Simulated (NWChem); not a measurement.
# C2H6O (ethanol) at 6 levels

Wanted: a comparison of 6 runs (HF/cc-pVDZ, B3LYP/6-31G*, wB97X/def2-SVPD, MP2/cc-pVDZ, CCSD(T)/cc-pVDZ) of C2H6O (ethanol). 

The results are computed with NWChem 7.3.0.

**What is known from experiment.**

The OH-stretch overtones were measured at 298 K on vapour in nitrogen at 654 torr, by broadband cavity-enhanced absorption at 1 nm resolution. The fifth overtone (6←0) has two bands, centred at 512.49 and 516.80 nm, and the sixth (7←0) has two at 450.88 and 454.84 nm [3]. The pairs may reflect the trans and gauche conformers. Anharmonicity places these levels roughly 15 to 20 % below the same multiples of the harmonic OH frequency.

In the binding-energy spectrum from electron momentum spectroscopy, the first ionisation band of the gas lies at 10.7 eV and is assigned to the highest occupied orbitals of both conformers [4]. At a resolution of about 1.2 eV it is a value for the conformer mixture, and cannot test the small difference between the two forms.

The lower modes come from ices, so they include a matrix shift of either sign. For ethanol diluted in CO ice at 15 K, infrared transmission gives the CC stretch at 884.7 cm⁻¹, the CH₃ rock at 1084.8 cm⁻¹ and a CH₃ symmetric deformation peak at 1372.1 cm⁻¹ [1].

A band at 1030 cm⁻¹, seen by reflection–absorption infrared spectroscopy at 10 K, is assigned to ν₁₁ of CH₃CH₂¹⁸OH formed in an ice of C₂H₂, ¹⁸O₂ and H [2]. It should be compared only with a calculation for the ¹⁸O species.

Most doubtful is a second peak in CO ice, at 1396.2 cm⁻¹, also tabulated as CH₃ symmetric deformation [1]; CH₂ wagging falls in the same region and may contribute.

Sources

[1] "Infrared spectra of complex organic molecules in astronomically relevant ice matrices. I. Acetaldehyde, ethanol, and dimethyl ether" (2017, arXiv:1712.04796)
[2] "Formation of complex molecules in translucent clouds: Acetaldehyde, vinyl alcohol, ketene, and ethanol via nonenergetic processing of C2H2 ice" (2020, arXiv:2002.06971)
[3] "Absorption cross-sections for the 5th and 6th vibrational overtones in a series of short chained alcohols using incoherent broadband cavity enhanced-absorption spectroscopy (IBBCEAS)" (2024, arXiv:2411.12695)
[4] "Hyperconjugative Effect on the Electronic Wavefunctions of Ethanol" (2008, arXiv:0808.4072)

The runs below aren't set against these values.

**1. The molecule**

C2H6O has 9 atoms, charge 0, and is taken as a singlet. SMILES: `CCO`. Geometry: relaxed at PBE0-D4/def2-TZVP. This is one conformer, not always the lowest.

Bond lengths: C1–C2 1.513 Å, C2–O3 1.413 Å, C1–H4 1.093 Å, C1–H5 1.092 Å, C1–H6 1.095 Å, C2–H7 1.093 Å, C2–H8 1.099 Å, O3–H9 0.961 Å. Some angles: C1–C2–O3 112.9°, C1–C2–H7 110.3°, C1–C2–H8 110.2°, O3–C2–H7 105.5°, O3–C2–H8 110.8°, C2–C1–H4 110.8°, C2–C1–H5 110.6°, C2–C1–H6 111.1°, C2–O3–H9 108.2°, H7–C2–H8 107.0°.

**2. Energy and forces at HF/cc-pVDZ (run 1)**

run.py

```python
from ase import Atoms
from ase.calculators.nwchem import NWChem

molecule = Atoms(['C', 'C', 'O', 'H', 'H', 'H', 'H', 'H', 'H'], positions=[
    [-0.536400, 0.571600, -0.468400],
    [0.307400, -0.600000, -0.015300],
    [1.205500, -0.261400, 1.021600],
    [-1.182000, 0.285400, -1.302900],
    [0.097600, 1.400900, -0.789000],
    [-1.181600, 0.928100, 0.340800],
    [0.932300, -0.956600, -0.837500],
    [-0.337800, -1.437600, 0.285600],
    [0.695000, 0.069600, 1.765000],
])

calc = NWChem(
    label='c2h6o',
    theory='scf',
    memory='2200 mb',
    basis='cc-pVDZ',
    basispar='spherical bse',
    scf={'nopen': '0', 'rhf': None, 'thresh': '1e-08', 'maxiter': '80'},
)
molecule.calc = calc

forces = molecule.get_forces()
print("Total energy (eV):", round(molecule.get_potential_energy(), 6))
print("forces (eV/A):")
for s, f in zip(molecule.symbols, forces):
    print(f"{s:2s} {f[0]:10.5f} {f[1]:10.5f} {f[2]:10.5f}")
print("dipole (e A):", molecule.get_dipole_moment().round(4))
```

Started as:

```
export ASE_NWCHEM_COMMAND="nwchem PREFIX.nwi > PREFIX.nwo"
python run.py
```

Standard output:

```text
Total energy (eV): -4193.066148
forces (eV/A):
C    -0.06999    0.12573   -0.04973
C     0.34283   -0.18023    0.19335
O    -0.78244    0.23932    0.37404
H     0.01296   -0.00622    0.00962
H    -0.00684   -0.00180    0.01352
H     0.00550    0.01162    0.00288
H    -0.06592    0.02417    0.05857
H     0.07631    0.08577    0.00309
H     0.48764   -0.29830   -0.60539
dipole (e A): [-0.3609  0.0461  0.0017]
```

The calculator wrote c2h6o.nwi:

```
title "c2h6o"

permanent_dir c2h6o

scratch_dir c2h6o

start c2h6o

geometry units angstrom nocenter noautosym noautoz
  C  -5.3639999999999999e-01 5.7160000000000000e-01 -4.6839999999999998e-01
  C  3.0740000000000001e-01 -5.9999999999999998e-01 -1.5299999999999999e-02
  O  1.2055000000000000e+00 -2.6140000000000002e-01 1.0216000000000001e+00
  H  -1.1819999999999999e+00 2.8539999999999999e-01 -1.3028999999999999e+00
  H  9.7600000000000006e-02 1.4009000000000000e+00 -7.8900000000000003e-01
  H  -1.1816000000000000e+00 9.2810000000000004e-01 3.4079999999999999e-01
  H  9.3230000000000002e-01 -9.5660000000000001e-01 -8.3750000000000002e-01
  H  -3.3779999999999999e-01 -1.4376000000000000e+00 2.8560000000000002e-01
  H  6.9499999999999995e-01 6.9599999999999995e-02 1.7649999999999999e+00
end

memory 2200 mb

basis spherical bse noprint
   * library cc-pVDZ
end

scf
  nopen 0
  rhf
  thresh 1e-08
  maxiter 80
end

task scf gradient
```

c2h6o.nwo:

```text
Northwest Computational Chemistry Package (NWChem) 7.3.0
             --------------------------------------------------------

           Job information
           ---------------

    nwchem branch   = 7.3.0
    use scalapack   = T
    input           = c2h6o.nwi
    prefix          = c2h6o.
    data base       = c2h6o/c2h6o.db
    status          = startup
    nproc           =        1

           Memory information
           ------------------

    heap     =     72089596 doubles =      550.0 Mbytes
    stack    =     72089601 doubles =      550.0 Mbytes
    global   =    144179200 doubles =     1100.0 Mbytes (distinct from heap & stack)
    total    =    288358397 doubles =     2200.0 Mbytes
    verify   = yes
    hardfail = no

[... 135 lines left out ...]
 Convergence threshold     :          1.000E-08
[... 12 lines left out ...]
       Final RHF  results
[... 3 lines left out ...]
      One-electron energy =   -371.839051307283
[... 1 line left out ...]
 Nuclear repulsion energy =     81.967646032972
[... 31 lines left out ...]
                       ROHF Final Molecular Orbital Analysis
[... 199 lines left out ...]
                         RHF ENERGY GRADIENTS

    atom               coordinates                        gradient
                 x          y          z           x          y          z
   1 C      -1.013649   1.080167  -0.885148    0.001361  -0.002445   0.000967
   2 C       0.580902  -1.133836  -0.028913   -0.006667   0.003505  -0.003760
   3 O       2.278065  -0.493974   1.930544    0.015216  -0.004654  -0.007274
[... 5 lines of this table left out ...]
   9 H       1.313360   0.131525   3.335366   -0.009483   0.005801   0.011773

                 ----------------------------------------
                 |  Time  |  1-e(secs)   |  2-e(secs)   |
                 ----------------------------------------
                 |  CPU   |       0.01   |       2.42   |
                 ----------------------------------------
                 |  WALL  |       0.01   |       2.42   |
                 ----------------------------------------

 Task  times  cpu:       16.3s     wall:       16.3s
 Total times  cpu:       16.3s     wall:       16.3s
```

Wall time 18 s (1 thread of Intel Xeon Platinum 8259CL at 2.50GHz (Skylake/Cascade Lake), shared host); peak memory 0.1 GiB.

**3. Energy and forces at B3LYP/6-31G(d) (spherical functions) (run 2)**

c2h6o.nw

```
start c2h6o
title "C2H6O gradient"
memory total 2200 mb
charge 0
geometry units angstrom noautosym nocenter noautoz
C     -0.536400     0.571600    -0.468400
C      0.307400    -0.600000    -0.015300
O      1.205500    -0.261400     1.021600
H     -1.182000     0.285400    -1.302900
H      0.097600     1.400900    -0.789000
H     -1.181600     0.928100     0.340800
H      0.932300    -0.956600    -0.837500
H     -0.337800    -1.437600     0.285600
H      0.695000     0.069600     1.765000
end
basis "ao basis" spherical bse
* library 6-31G*
end
dft
xc b3lyp
grid xfine
convergence energy 1e-08
iterations 100
mulliken
end
task dft gradient
```

Started as:

```
nwchem c2h6o.nw > c2h6o.out
```

Standard output:

```text
[...]
          Wavefunction type:  closed shell.
          No. of atoms     :     9
          No. of electrons :    26
[...]
          Charge           :     0
          Spin multiplicity:     1
[...]
          AO basis - number of functions:    54
[...]
              XC Information
              --------------
                         B3LYP Method XC Potential
                     Hartree-Fock (Exact) Exchange  0.200
                        Slater Exchange Functional  0.800 local
                    Becke 1988 Exchange Functional  0.720 non-local
              Lee-Yang-Parr Correlation Functional  0.810
                  VWN I RPA Correlation Functional  0.190 local
[...]
 d= 0,ls=0.0,diis     1   -154.9796490921 -2.37D+02  1.56D-02  4.56D-01     3.2
[...]
 d= 0,ls=0.0,diis     8   -155.0311281096 -2.62D-09  1.61D-06  1.02D-08    22.1
         Total DFT energy =     -155.031128109561
      One electron energy =     -372.154018150102
           Coulomb energy =      156.890970799433
    Exchange-Corr. energy =      -21.735726791864
 Nuclear repulsion energy =       81.967646032972
[...]
      Total Density - Mulliken Population Analysis
     ---------------------------------------------
    Atom       Charge   Shell Charges
 -----------   ------   -------------------------------------------------------
    1 C    6     6.46   2.00  0.67  2.14  0.63  1.00  0.03
    2 C    6     6.01   2.00  0.68  2.05  0.50  0.71  0.07
    3 O    8     8.62   2.00  0.90  2.93  0.97  1.80  0.03
    4 H    1     0.86   0.53  0.33
    5 H    1     0.84   0.53  0.31
    6 H    1     0.87   0.53  0.34
    7 H    1     0.85   0.54  0.32
    8 H    1     0.88   0.54  0.34
    9 H    1     0.61   0.49  0.12
[...]
  wavefunction    = closed shell
                         DFT ENERGY GRADIENTS
    atom               coordinates                        gradient
                 x          y          z           x          y          z
   1 C      -1.013649   1.080167  -0.885148    0.002741  -0.002884   0.002366
   2 C       0.580902  -1.133836  -0.028913   -0.000009   0.003997  -0.000010
   3 O       2.278065  -0.493974   1.930544   -0.010615   0.001327   0.002187
   4 H      -2.233656   0.539328  -2.462124    0.001761   0.000099   0.001893
   5 H       0.184437   2.647317  -1.490994   -0.001181  -0.001785   0.000506
   6 H      -2.232900   1.753855   0.644019    0.001451  -0.001046  -0.001714
   7 H       1.761792  -1.807712  -1.582646   -0.001182   0.000838   0.001230
   8 H      -0.638349  -2.716670   0.539706    0.001790   0.002186   0.000098
   9 H       1.313360   0.131525   3.335366    0.005244  -0.002731  -0.006555
[...]
```

It took 28 s on 1 thread of Intel Xeon Platinum 8259CL at 2.50GHz (Skylake/Cascade Lake), shared host; peak memory 0.14 GiB.

Runs 3 to 4 aren't shown in full; the table further down has their settings and results.

**4. Energy and gradient at MP2/cc-pVDZ (run 5)**

c2h6o.nw

```
start c2h6o
memory total 2200 mb
charge 0
geometry noautosym nocenter noautoz
 C       -0.536400       0.571600      -0.468400
 C        0.307400      -0.600000      -0.015300
 O        1.205500      -0.261400       1.021600
 H       -1.182000       0.285400      -1.302900
 H        0.097600       1.400900      -0.789000
 H       -1.181600       0.928100       0.340800
 H        0.932300      -0.956600      -0.837500
 H       -0.337800      -1.437600       0.285600
 H        0.695000       0.069600       1.765000
end
basis "ao basis" spherical bse
 * library cc-pVDZ
end
scf
 thresh 1e-08
 maxiter 80
end
mp2
 freeze core 3
 tight
end
task mp2 gradient
```

Started as:

```
nwchem c2h6o.nw > c2h6o.out
```

Standard output:

```text
[...]
  functions       =    72
[...]
  wavefunction    = RHF
[...]
         Total SCF energy =   -154.092340035264
      One-electron energy =   -371.839051307323
      Two-electron energy =    135.779065239087
 Nuclear repulsion energy =     81.967646032972
        Time for solution =     13.1s
[...]
          Total MP2 energy          -154.573141762718
[...]
                         mp2 ENERGY GRADIENTS
    atom               coordinates                        gradient
                 x          y          z           x          y          z
   1 C      -1.013649   1.080167  -0.885148    0.000480   0.000696   0.001064
   2 C       0.580902  -1.133836  -0.028913    0.000652  -0.000861  -0.005056
   3 O       2.278065  -0.493974   1.930544   -0.011927  -0.000188   0.000736
   4 H      -2.233656   0.539328  -2.462124    0.004260   0.001585   0.005346
   5 H       0.184437   2.647317  -1.490994   -0.004357  -0.005024   0.001535
   6 H      -2.232900   1.753855   0.644019    0.003652  -0.001983  -0.005266
   7 H       1.761792  -1.807712  -1.582646   -0.003627   0.002058   0.005009
   8 H      -0.638349  -2.716670   0.539706    0.004849   0.005032  -0.000596
   9 H       1.313360   0.131525   3.335366    0.006019  -0.001315  -0.002774
[...]
```

It took 35 s on 1 thread of Intel Xeon Platinum 8259CL at 2.50GHz (Skylake/Cascade Lake), shared host; peak memory 0.18 GiB.

**5. A single-point energy at CCSD(T)/cc-pVDZ (run 6)**

c2h6o.nw

```
start c2h6o
title "C2H6O energy"
memory 2200 mb
charge 0
geometry units atomic noautosym nocenter noautoz
 C     -1.01364909     1.08016745    -0.88514772
 C      0.58090181    -1.13383567    -0.02891281
 O      2.27806484    -0.49397441     1.93054421
 H     -2.23365628     0.53932784    -2.46212417
 H      0.18443727     2.64731733    -1.49099391
 H     -2.23290039     1.75385482     0.64401866
 H      1.76179167    -1.80771201    -1.58264563
 H     -0.63834948    -2.71667028     0.53970578
 H      1.31335966     0.13152494     3.33536661
end
basis "ao basis" spherical bse
 * library cc-pVDZ
end
scf
 thresh 1e-08
 maxiter 80
end
ccsd
 freeze core 3
 maxiter 60
end
task ccsd(t) energy
```

Started as:

```
nwchem c2h6o.nw > c2h6o.out
```

Standard output:

```text
[...]
  functions       =    72
[...]
  wavefunction    = RHF
[...]
         Total SCF energy =   -154.092340031725
      One-electron energy =   -371.839039921730
      Two-electron energy =    135.779059713681
 Nuclear repulsion energy =     81.967640176324
        Time for solution =     13.3s
[...]
 Total MP2 energy:           -154.573141770939230
[...]
             energy      energy      error      ampl     ampl      Block
                                                time     time      time
[...]
 Total CCSD energy:           -154.610878885725782
[...]
 Total CCSD+T(CCSD) energy:           -154.623884158636031
[...]
 Total CCSD(T) energy:                -154.623460698764376
[...]
```

Wall time 96 s (1 thread of Intel Xeon Platinum 8259CL at 2.50GHz (Skylake/Cascade Lake), shared host); peak memory 0.18 GiB.

**6. All runs side by side**

```tsv
run	level	iteration cap	module	energy (Eh)	dipole moment (D)	HOMO energy (eV)	LUMO energy (eV)	wall time
1	HF/cc-pVDZ	80	scf	-154.092340	1.75	-11.86	4.88	18 s
2	B3LYP/6-31G* (spherical functions)	100	dft	-155.031128	1.65	-7.14	2.15	28 s
3	B3LYP/6-31G* (Cartesian functions)	100	dft	-155.033976	1.66	-7.15	2.12	30 s
4	wB97X/def2-SVPD	100	dft	-154.896834	1.79	-10.47	2.52	3.2 min
5	MP2/cc-pVDZ	80	mp2	-154.573142	1.55	-11.86	4.88	35 s
6	CCSD(T)/cc-pVDZ	80	ccsd(t)	-154.623461	–	-11.86	4.88	96 s
```

**7. Results**

```
                                          quantity          value
                               run 6: total energy  -154.62346 Eh
        run 6: HOMO energy (Hartree–Fock orbitals)      -11.86 eV
        run 6: LUMO energy (Hartree–Fock orbitals)        4.88 eV
      run 6: HOMO–LUMO gap (Hartree–Fock orbitals)       16.74 eV
run 6: correlation energy (3 core orbitals frozen)     -531.1 mEh
                             run 6: (T) correction     -12.58 mEh
```

In words: Below the HF energy at the same shape and in the same basis (cc-pVDZ): MP2 -480.8 mEh; CCSD(T) -531.1 mEh. Over runs 1, 2, 3, 4, 5 the dipole moment (its size) runs from 1.55 D (MP2/cc-pVDZ) to 1.79 D (wB97X/def2-SVPD). The two ends differ in method and basis. Over runs 1, 2, 3, 4 the HOMO–LUMO gap runs from 9.27 eV (B3LYP/6-31G*) to 16.74 eV (HF/cc-pVDZ). Totals of different functionals can't be ranked against each other. All runs together took 6.6 min, the longest 3.2 min.
